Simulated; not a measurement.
# AlMgH (singlet): one geometry, many settings at scale of all distances = 1.275

Aim: run AlMgH (singlet) at one geometry under a spread of methods and options, and see what each costs and gives.

Method: the settings change from run to run; program: unnamed code, Gaussian basis.

12 further runs of the same task are left out: 2 for a known fault of the program, 7 that didn't finish, 3 set aside as unsound or not needed. Runs told in other sessions of the task aren't counted.

## (1) The geometry

The geometry derives from a PBE0/def2-TZVP stationary point (not a proven minimum). All distances are scaled together.

3 atoms, charge 0, spin multiplicity 1.

Atoms are counted from 1 here; the program's logs count them from 0.

No contacts short enough for the rule that draws bonds.

Coordinates:

```xyz
3
charge 0, multiplicity 1
Al    0.0000   -0.0718    1.7308
Mg    0.0000    0.0006   -1.9568
H     0.0000    1.9060    0.8526
```

## (2) BCCD(T)/cc-pVDZ

Contents of in.yaml:

```yaml
crystal:
  periodic: [false, false, false]
  atoms:
    - {symbol: Al, position_ang: [0.000000, -0.071774, 1.730815]}
    - {symbol: Mg, position_ang: [0.000000, 0.000636, -1.956777]}
    - {symbol: H, position_ang: [0.000000, 1.905962, 0.852623]}
basis:
  gaussian: {orbitals: cc-pVDZ}
magnetization: {spin_polarized: false}
hamiltonian: {xc: {name: PBE0}}
correlation: {method: bccd_t, electrons: outside_noble_gas}
```

On the command line:

```
> dft run in.yaml --threads 1 --pin off --events-out ev --progress --plain --max-ram 2393MiB
```

Output:

```text
Functional definition: PBE0
  name "PBE0"
  cite "Adamo & Barone, J. Chem. Phys. 110, 6158 (1999) doi:10.1063/1.478522"
  cite "Perdew, Burke & Ernzerhof, Phys. Rev. Lett. 77, 3865 (1996) doi:10.1103/PhysRevLett.77.3865"
  parent pbe
  parameter a = 0.25
  parameter kappa = 0.804
  parameter beta = 0.06672455060314922
  exchange = (1 - a)*pbe_x(kappa = kappa, mu = beta*pi^2/3) + a*exact_x
  correlation = pbe_c(beta = beta)
388 factors; integrals over basis functions are off by at most 1.1e-3 eV
mean field evaluation 1: about -12048.3846 eV, gradient 1.1e1 eV
mean field evaluation 2: about -12048.3846 eV, gradient 1.1e1 eV
mean field evaluation 4: about -12049.2323 eV, gradient 8.3e-1 eV
mean field evaluation 8: about -12049.2383 eV, gradient 5.3e-3 eV
mean field evaluation 16: about -12049.2383 eV, gradient 7.9e-6 eV
mean field -12049.23825613 eV, -442.8013386458 hartree, gradient 7.9e-6 eV, S^2 0.000000; 0 other end points of the search recorded, 0 dependent functions left out
10 core orbitals not correlated: weight in the atoms' cores, before any rotation towards them, 1.000 or more for the frozen orbitals, at most 0.000 for the correlated occupied ones
reference -12028.21979077 eV, -442.0289242905 hartree; 3, 3 occupied and 28, 28 virtual orbitals, 388 factors
second order -2.21901751 eV of doubles, -0.09588577 eV of singles
cycle   1  -2.81667070 eV  change   -5.1e-1 eV  update   9.0e-2
cycle   2  -3.08876655 eV  change   -2.7e-1 eV  update   4.1e-2
cycle   3  -3.13518761 eV  change   -4.6e-2 eV  update   1.3e-2
cycle   4  -3.13934858 eV  change   -4.2e-3 eV  update   5.4e-3
cycle   5  -3.13997748 eV  change   -6.3e-4 eV  update   1.8e-3
cycle   6  -3.13961646 eV  change    3.6e-4 eV  update   8.1e-4
cycle   7  -3.13961111 eV  change    5.4e-6 eV  update   2.9e-4
cycle   8  -3.13975287 eV  change   -1.4e-4 eV  update   9.4e-5
cycle   9  -3.13974637 eV  change    6.5e-6 eV  update   3.9e-5
cycle  10  -3.13972582 eV  change    2.1e-5 eV  update   1.6e-5
cycle  11  -3.13972402 eV  change    1.8e-6 eV  update   6.3e-6
perturbative correction -0.07200160 eV, -0.0026460099 hartree
Total energy: -12031.43151639 eV, -442.1469530302 hartree
```

It took 1.3 s on 1 thread of Arm Neoverse V1, shared host.

From the report: correlation -3.2117 eV; largest double amplitude 0.11.

## (3) MP2 on RHF/def2-SVPD

Changes to in.yaml since step 2:

```diff
@@ -7,5 +7,5 @@
 basis:
-  gaussian: {orbitals: cc-pVDZ}
+  gaussian: {orbitals: def2-SVPD}
 magnetization: {spin_polarized: false}
-hamiltonian: {xc: {name: PBE0}}
-correlation: {method: bccd_t, electrons: outside_noble_gas}
+correlation: {method: mp2, electrons: outside_noble_gas}
+output: {forces: true}
```

Same command.

Output:

```text
Functional definition: HF
  name "HF"
  cite "Fock, Z. Phys. 61, 126 (1930) doi:10.1007/BF01340294"
  parent pbe
  exchange = exact_x
  correlation = 0
446 factors; integrals over basis functions are off by at most 8.1e-4 eV
mean field evaluation 1: about -12023.6285 eV, gradient 8.1e0 eV
mean field evaluation 2: about -12023.6291 eV, gradient 8.1e0 eV
mean field evaluation 4: about -12024.1967 eV, gradient 5.9e-1 eV
mean field evaluation 8: about -12024.2012 eV, gradient 2.7e-4 eV
mean field evaluation 16: about -12017.1187 eV, gradient 7.6e-1 eV
mean field evaluation 32: about -12015.9611 eV, gradient 9.1e0 eV
mean field -12024.20120270 eV, -441.8812439029 hartree, gradient 2.2e-6 eV, S^2 0.000000; 3 other end points of the search recorded, 0 dependent functions left out; unrestricted orbitals would lower it
10 core orbitals not correlated: weight in the atoms' cores, before any rotation towards them, 1.000 or more for the frozen orbitals, at most 0.000 for the correlated occupied ones
reference -12024.20120270 eV, -441.8812439029 hartree; 3, 3 occupied and 40, 40 virtual orbitals, 446 factors
second order -2.18519900 eV of doubles, -0.00000000 eV of singles
the calculation of the forces begins
Total energy: -12026.38640170 eV, -441.9615484849 hartree
Atom 0 at     0.000000    -0.071774     1.730815 Å, force     0.000000     1.831023    -0.963556 eV/Å
Atom 1 at     0.000000     0.000636    -1.956777 Å, force    -0.000000     0.021650     0.188152 eV/Å
Atom 2 at     0.000000     1.905962     0.852623 Å, force    -0.000000    -1.852673     0.775403 eV/Å
Dipole moment:     0.000000    -0.273396    -0.007618 e Å
```

Run time: 0.72 s. Hardware: 1 thread of Arm Neoverse V1, shared host.

## (4) BCCD(T)/cc-pVDZ

Changes to in.yaml since step 3:

```diff
@@ -7,5 +7,6 @@
 basis:
-  gaussian: {orbitals: def2-SVPD}
+  gaussian: {orbitals: cc-pVDZ}
 magnetization: {spin_polarized: false}
-correlation: {method: mp2, electrons: outside_noble_gas}
-output: {forces: true}
+hamiltonian: {xc: {name: B3LYP}}
+correlation: {method: bccd_t, electrons: outside_noble_gas}
+scf: {omitted_lower_state_checks: [cluster_reference]}
```

The command is unchanged.

Output:

```text
Functional definition: B3LYP
  name "B3LYP"
  cite "Stephens, Devlin, Chabalowski & Frisch, J. Phys. Chem. 98, 11623 (1994) doi:10.1021/j100096a001"
  cite "Becke, Phys. Rev. A 38, 3098 (1988) doi:10.1103/PhysRevA.38.3098"
  cite "Lee, Yang & Parr, Phys. Rev. B 37, 785 (1988) doi:10.1103/PhysRevB.37.785"
  cite "Vosko, Wilk & Nusair, Can. J. Phys. 58, 1200 (1980) doi:10.1139/p80-159"
  parameter a0 = 0.2
  parameter ax = 0.72
  parameter ac = 0.81
  exchange = (1 - a0 - ax)*slater_x + ax*b88_x + a0*exact_x
  correlation = (1 - ac)*vwn_rpa_c + ac*lyp_c
these checks for a lower state are left out or cut short: cluster_reference
388 factors; integrals over basis functions are off by at most 1.1e-3 eV
mean field evaluation 1: about -12055.5979 eV, gradient 1.2e1 eV
mean field evaluation 2: about -12055.5979 eV, gradient 1.2e1 eV
mean field evaluation 4: about -12056.5870 eV, gradient 1.1e0 eV
mean field evaluation 8: about -12056.5985 eV, gradient 8.0e-3 eV
mean field evaluation 16: about -12056.5985 eV, gradient 2.2e-6 eV
mean field -12056.59847914 eV, -443.0718218524 hartree, gradient 2.2e-6 eV, S^2 0.000000; 0 other end points of the search recorded, 0 dependent functions left out
10 core orbitals not correlated: weight in the atoms' cores, before any rotation towards them, 1.000 or more for the frozen orbitals, at most 0.000 for the correlated occupied ones
reference -12028.17541597 eV, -442.0272935467 hartree; 3, 3 occupied and 28, 28 virtual orbitals, 388 factors
second order -2.22654853 eV of doubles, -0.11264091 eV of singles
cycle   1  -2.83913977 eV  change   -5.0e-1 eV  update   9.0e-2
cycle   2  -3.11036947 eV  change   -2.7e-1 eV  update   4.1e-2
cycle   3  -3.15579751 eV  change   -4.5e-2 eV  update   1.3e-2
cycle   4  -3.15984756 eV  change   -4.1e-3 eV  update   5.2e-3
cycle   5  -3.16054325 eV  change   -7.0e-4 eV  update   1.7e-3
cycle   6  -3.16023831 eV  change    3.0e-4 eV  update   7.6e-4
cycle   7  -3.16024641 eV  change   -8.1e-6 eV  update   2.8e-4
cycle   8  -3.16038795 eV  change   -1.4e-4 eV  update   9.0e-5
cycle   9  -3.16037605 eV  change    1.2e-5 eV  update   3.7e-5
cycle  10  -3.16035761 eV  change    1.8e-5 eV  update   1.5e-5
cycle  11  -3.16035614 eV  change    1.5e-6 eV  update   6.0e-6
perturbative correction -0.07197489 eV, -0.0026450286 hartree
Total energy: -12031.40774700 eV, -442.1460795213 hartree
Checks for a lower state left out: cluster_reference
```

Run time: 1.3 s. Hardware: 1 thread of Arm Neoverse V1, shared host.

From the report: correlation -3.2323 eV; largest double amplitude 0.11.

## (5) MRCISD+Q(4,4)/STO-3G

Contents of in.yaml:

```yaml
crystal:
  periodic: [false, false, false]
  atoms:
    - {symbol: Al, position_ang: [0.000000, -0.071774, 1.730815]}
    - {symbol: Mg, position_ang: [0.000000, 0.000636, -1.956777]}
    - {symbol: H, position_ang: [0.000000, 1.905962, 0.852623]}
basis:
  gaussian: {orbitals: STO-3G}
correlation: {method: fic_mrcisd_q, electrons: all, active_space: {window: {electrons: 4, orbitals: 4}}}
accuracy: high
```

Same command.

Output:

```text
Functional definition: HF
  name "HF"
  cite "Fock, Z. Phys. 61, 126 (1930) doi:10.1007/BF01340294"
  parent pbe
  exchange = exact_x
  correlation = 0
298 factors; integrals over basis functions are off by at most 9.9e-9 eV
mean field evaluation 1: about -11874.2720 eV, gradient 1.3e1 eV
mean field evaluation 2: about -11874.2903 eV, gradient 1.3e1 eV
mean field evaluation 4: about -11875.9610 eV, gradient 3.5e-1 eV
mean field evaluation 8: about -11875.9557 eV, gradient 1.3e-4 eV
mean field -11875.95565196 eV, -436.4333203977 hartree, gradient 1.2e-8 eV, S^2 0.000000; 0 other end points of the search recorded, 0 dependent functions left out
reference -11875.95565196 eV, -436.4333203977 hartree; 13, 13 occupied and 6, 6 virtual orbitals, 298 factors
state -11877.18405008 eV, -436.4784631958 hartree
contracted CI cycle   1: correlation 0.00000000 eV, 0.0000000000 hartree, residual 1.10e1 eV
contracted CI cycle   2: correlation -1.67489830 eV, -0.0615513774 hartree, residual 3.55e0 eV
contracted CI cycle   3: correlation -1.84489112 eV, -0.0677984982 hartree, residual 7.60e-1 eV
contracted CI cycle   4: correlation -1.85842651 eV, -0.0682959146 hartree, residual 2.55e-1 eV
contracted CI cycle   5: correlation -1.85993517 eV, -0.0683513568 hartree, residual 1.03e-1 eV
contracted CI cycle   6: correlation -1.86016160 eV, -0.0683596778 hartree, residual 2.87e-2 eV
contracted CI cycle   7: correlation -1.86017970 eV, -0.0683603430 hartree, residual 1.51e-2 eV
contracted CI cycle   8: correlation -1.86018260 eV, -0.0683604498 hartree, residual 4.23e-3 eV
contracted CI cycle   9: correlation -1.86018285 eV, -0.0683604590 hartree, residual 1.50e-3 eV
contracted CI cycle  10: correlation -1.86018288 eV, -0.0683604599 hartree, residual 3.94e-4 eV
contracted CI cycle  11: correlation -1.86018288 eV, -0.0683604600 hartree, residual 9.17e-5 eV
contracted CI cycle  12: correlation -1.86018288 eV, -0.0683604600 hartree, residual 3.04e-5 eV
state -11877.18405008 eV, -436.4784631958 hartree; corrected -11879.16640532 eV, -436.5513134072 hartree
state -11876.66405184 eV, -436.4593536130 hartree
contracted CI cycle   1: correlation 0.00000000 eV, 0.0000000000 hartree, residual 1.15e1 eV
contracted CI cycle   2: correlation -2.05822172 eV, -0.0756382533 hartree, residual 3.99e0 eV
contracted CI cycle   3: correlation -2.28705920 eV, -0.0840478754 hartree, residual 8.86e-1 eV
contracted CI cycle   4: correlation -2.30949813 eV, -0.0848724908 hartree, residual 3.23e-1 eV
contracted CI cycle   5: correlation -2.31187261 eV, -0.0849597512 hartree, residual 1.23e-1 eV
contracted CI cycle   6: correlation -2.31218705 eV, -0.0849713068 hartree, residual 2.89e-2 eV
contracted CI cycle   7: correlation -2.31220171 eV, -0.0849718455 hartree, residual 8.54e-3 eV
contracted CI cycle   8: correlation -2.31220306 eV, -0.0849718952 hartree, residual 2.58e-3 eV
contracted CI cycle   9: correlation -2.31220320 eV, -0.0849719004 hartree, residual 9.20e-4 eV
contracted CI cycle  10: correlation -2.31220322 eV, -0.0849719009 hartree, residual 3.85e-4 eV
contracted CI cycle  11: correlation -2.31220322 eV, -0.0849719010 hartree, residual 1.24e-4 eV
contracted CI cycle  12: correlation -2.31220322 eV, -0.0849719010 hartree, residual 5.14e-5 eV
contracted CI cycle  13: correlation -2.31220322 eV, -0.0849719010 hartree, residual 1.81e-5 eV
contracted CI cycle  14: correlation -2.31220322 eV, -0.0849719010 hartree, residual 5.80e-6 eV
state -11876.66405184 eV, -436.4593536130 hartree; corrected -11879.18143454 eV, -436.5518657211 hartree
state -11876.66405184 eV, -436.4593536130 hartree; corrected -11879.18143454 eV, -436.5518657211 hartree
the orbitals are reached from a further start. From the first start the search ends at -11877.18401322 eV, -436.4784618413 hartree
WARN: the results are in doubt because another end's mean lies 0.520 eV lower, and its corrected mean 0.015 eV higher
Total energy: -11879.18143454 eV, -436.5518657211 hartree
In doubt: another end's mean lies 0.520 eV lower, and its corrected mean 0.015 eV higher
```

It took 1.1 s on 1 thread of Arm Neoverse V1, shared host.

From the report: 18 determinants; active occupations 2.00, 1.92, 0.04, 0.04. Mind the lines of doubt at the end of the log.

## (6) MP2 on UHF/cc-pVDZ

Contents of in.yaml:

```yaml
crystal:
  periodic: [false, false, false]
  atoms:
    - {symbol: Al, position_ang: [0.000000, -0.071774, 1.730815]}
    - {symbol: Mg, position_ang: [0.000000, 0.000636, -1.956777]}
    - {symbol: H, position_ang: [0.000000, 1.905962, 0.852623]}
basis:
  gaussian: {orbitals: cc-pVDZ}
magnetization: {spin_polarized: true, initial_magnetization: 0}
correlation: {method: mp2, electrons: outside_noble_gas}
accuracy: high
output: {forces: true}
```

The command is unchanged.

Output:

```text
Functional definition: HF
  name "HF"
  cite "Fock, Z. Phys. 61, 126 (1930) doi:10.1007/BF01340294"
  parent pbe
  exchange = exact_x
  correlation = 0
841 factors; integrals over basis functions are off by at most 3.0e-9 eV
mean field evaluation 1: about -12027.8440 eV, gradient 5.6e0 eV
mean field evaluation 2: about -12027.8539 eV, gradient 5.6e0 eV
mean field evaluation 4: about -12028.3970 eV, gradient 3.9e-1 eV
mean field evaluation 8: about -12028.4017 eV, gradient 2.0e-3 eV
mean field evaluation 16: about -12028.3940 eV, gradient 3.0e-1 eV
mean field evaluation 32: about -12028.4024 eV, gradient 3.1e-7 eV
mean field evaluation 64: about -12028.4011 eV, gradient 4.6e-2 eV
mean field -12028.40243347 eV, -442.0356362861 hartree, gradient 4.3e-8 eV, S^2 0.048267; 7 other end points of the search recorded, 0 dependent functions left out
10 core orbitals not correlated: weight in the atoms' cores, before any rotation towards them, 1.000 or more for the frozen orbitals, at most 0.000 for the correlated occupied ones
reference -12028.40243347 eV, -442.0356362861 hartree; 3, 3 occupied and 28, 28 virtual orbitals, 841 factors
second order -2.08162713 eV of doubles, -0.00000000 eV of singles
the calculation of the forces begins
Total energy: -12030.48406060 eV, -442.1121346721 hartree
Atom 0 at     0.000000    -0.071774     1.730815 Å, force     0.000000     1.931017    -0.720412 eV/Å
Atom 1 at     0.000000     0.000636    -1.956777 Å, force     0.000000     0.005066    -0.134773 eV/Å
Atom 2 at     0.000000     1.905962     0.852623 Å, force     0.000000    -1.936082     0.855185 eV/Å
Dipole moment:     0.000000    -0.146295     0.179251 e Å
```

Run time: 2.5 s. Hardware: 1 thread of Arm Neoverse V1, shared host.

From the report: ⟨S²⟩ of the determinant 0.048 (pure singlet: 0.00).

## (7) CCSDT(Q)/6-31G

Changes to in.yaml since step 6:

```diff
@@ -7,6 +7,5 @@
 basis:
-  gaussian: {orbitals: cc-pVDZ}
+  gaussian: {orbitals: 6-31G}
 magnetization: {spin_polarized: true, initial_magnetization: 0}
-correlation: {method: mp2, electrons: outside_noble_gas}
-accuracy: high
-output: {forces: true}
+hamiltonian: {xc: {name: PBE}}
+correlation: {method: ccsdt_q, electrons: outside_noble_gas, diis_vectors: 12}
```

Same command.

Output:

```text
Functional definition: PBE
  name "PBE"
  cite "Perdew, Burke & Ernzerhof, Phys. Rev. Lett. 77, 3865 (1996) doi:10.1103/PhysRevLett.77.3865"
  parent pbe
  parameter kappa = 0.804
  parameter beta = 0.06672455060314922
  exchange = pbe_x(kappa = kappa, mu = beta*pi^2/3)
  correlation = pbe_c(beta = beta)
553 factors; integrals over basis functions are off by at most 1.7e-7 eV
mean field evaluation 1: about -12046.1986 eV, gradient 8.6e0 eV
mean field evaluation 2: about -12046.1975 eV, gradient 8.6e0 eV
mean field evaluation 4: about -12047.2328 eV, gradient 1.3e0 eV
mean field evaluation 8: about -12047.2627 eV, gradient 2.2e-2 eV
mean field evaluation 16: about -12047.2627 eV, gradient 6.4e-6 eV
mean field evaluation 32: about -12047.2530 eV, gradient 3.5e-1 eV
mean field -12047.26266461 eV, -442.7287369964 hartree, gradient 6.4e-6 eV, S^2 0.000000; 5 other end points of the search recorded, 0 dependent functions left out
10 core orbitals not correlated: weight in the atoms' cores, before any rotation towards them, 1.000 or more for the frozen orbitals, at most 0.000 for the correlated occupied ones
reference -12027.02567108 eV, -441.9850412013 hartree; 3, 3 occupied and 15, 15 virtual orbitals, 553 factors
second order -1.58294271 eV of doubles, -0.17529039 eV of singles
cycle   1  -2.24072620 eV  change   -4.9e-1 eV  update   9.9e-2
cycle   2  -2.58215413 eV  change   -3.4e-1 eV  update   5.1e-2
cycle   3  -2.63031910 eV  change   -4.8e-2 eV  update   1.5e-2
cycle   4  -2.63782701 eV  change   -7.5e-3 eV  update   6.6e-3
cycle   5  -2.64085585 eV  change   -3.0e-3 eV  update   1.8e-3
cycle   6  -2.64005032 eV  change    8.1e-4 eV  update   7.2e-4
cycle   7  -2.63985129 eV  change    2.0e-4 eV  update   3.7e-4
cycle   8  -2.64008069 eV  change   -2.3e-4 eV  update   1.9e-4
cycle   9  -2.64010888 eV  change   -2.8e-5 eV  update   9.5e-5
cycle  10  -2.64001975 eV  change    8.9e-5 eV  update   3.8e-5
cycle  11  -2.64003318 eV  change   -1.3e-5 eV  update   1.6e-5
cycle  12  -2.64004270 eV  change   -9.5e-6 eV  update   8.0e-6
cycle  13  -2.64003760 eV  change    5.1e-6 eV  update   4.2e-6
cycle  14  -2.64003840 eV  change   -8.0e-7 eV  update   2.1e-6
cycle  15  -2.64003786 eV  change    5.4e-7 eV  update   9.5e-7
cycle  16  -2.64003844 eV  change   -5.8e-7 eV  update   3.9e-7
perturbative correction -0.00294764 eV, -0.0001083239 hartree
Total energy: -12029.66865716 eV, -442.0821691485 hartree
```

It took 3.7 s on 1 thread of Arm Neoverse V1, shared host.

From the report: ⟨S²⟩ of the determinant 0.000 (pure singlet: 0.00); correlation -2.6430 eV; T1 0.040; largest double amplitude 0.13. The orbitals are Kohn-Sham ones, so correlation energy and T1 don't compare with those on Hartree-Fock orbitals.

## (8) HF/STO-3G

Contents of in.yaml:

```yaml
crystal:
  periodic: [false, false, false]
  atoms:
    - {symbol: Al, position_ang: [0.000000, -0.071774, 1.730815]}
    - {symbol: Mg, position_ang: [0.000000, 0.000636, -1.956777]}
    - {symbol: H, position_ang: [0.000000, 1.905962, 0.852623]}
basis:
  gaussian: {orbitals: STO-3G, point_charges: [{charge: -1.00, position_ang: [3.391, -0.125, -0.198]}]}
magnetization: {spin_polarized: true, initial_magnetization: 0}
hamiltonian: {xc: hf}
accuracy: high
scf: {lower_state_search: off}
output: {orbitals: {seedname: orbitals}}
```

Same command.

Output:

```text
Functional definition: HF
  name "HF"
  cite "Fock, Z. Phys. 61, 126 (1930) doi:10.1007/BF01340294"
  parent pbe
  exchange = exact_x
  correlation = 0
these checks for a lower state are left out or cut short: stability, starts, cluster_reference, orbital_swaps, neighbouring_geometries, increment
298 factors; integrals over basis functions are off by at most 9.9e-9 eV
mean field evaluation 1: about -11874.5556 eV, gradient 9.3e0 eV
mean field evaluation 2: about -11874.5738 eV, gradient 9.3e0 eV
mean field evaluation 4: about -11876.2281 eV, gradient 2.5e-1 eV
mean field evaluation 8: about -11876.2229 eV, gradient 1.3e-8 eV
mean field -11876.22290914 eV, -436.4431419179 hartree, gradient 2.1e-8 eV, S^2 0.000000; 0 other end points of the search recorded, 0 dependent functions left out
reference -11876.22290914 eV, -436.4431419179 hartree; 13, 13 occupied and 6, 6 virtual orbitals, 298 factors
Total energy: -11876.22290914 eV, -436.4431419179 hartree
Checks for a lower state left out: stability, starts, cluster_reference, orbital_swaps, neighbouring_geometries, increment
```

Run time: 0.12 s. Hardware: 1 thread of Arm Neoverse V1, shared host.

From the report: ⟨S²⟩ of the determinant 0.000 (pure singlet: 0.00).

(Part 1 of 2 ends here.)
